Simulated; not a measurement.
System: 1T (CdI2-type) ZrS2. Method: PBEsol (plane waves, PAW).

Settings: plane-wave cutoff 520 eV, 12×12×6 k mesh (along the axes of the cell as run), Fermi–Dirac smearing 0.01 eV, scalar-relativistic PAW data made under PBE.

Cell (relaxed at this level):

```xyz
3
Lattice="1.8136 -3.1413 0.0000 1.8136 3.1413 0.0000 0.0000 0.0000 5.8862" Properties=species:S:1:pos:R:3 pbc="T T T"
Zr     0.0000     0.0000     0.0000
S      1.8136     1.0471     1.4531
S      1.8136    -1.0471     4.4331
```

**Question.** Give the computed bulk modulus, band gap and smallest direct gap on the k points sampled.

**Answer.** 
- bulk modulus: 17.1 GPa
- band gap: 0.76 eV
- smallest direct gap on the k points sampled: 1.54 eV

Measured, for comparison: band gap 1.7 eV (temperature not stated, no zero-point or thermal correction, fundamental, indirect, our sources range from 1.68 to 1.78; as tabulated in Rybak et al. (2022), arXiv:2210.12074).

Note: the cell comes from a level without a dispersion term, which matters for the spacing of layers, chains or molecules; the bulk modulus comes from volumes at which shape and atoms were relaxed; the cell has widely spaced layers and the level no dispersion term, so their spacing and the moduli can rest on weak binding.

Spin–orbit coupling is not included.

Static lattice: no zero-point or thermal effects.
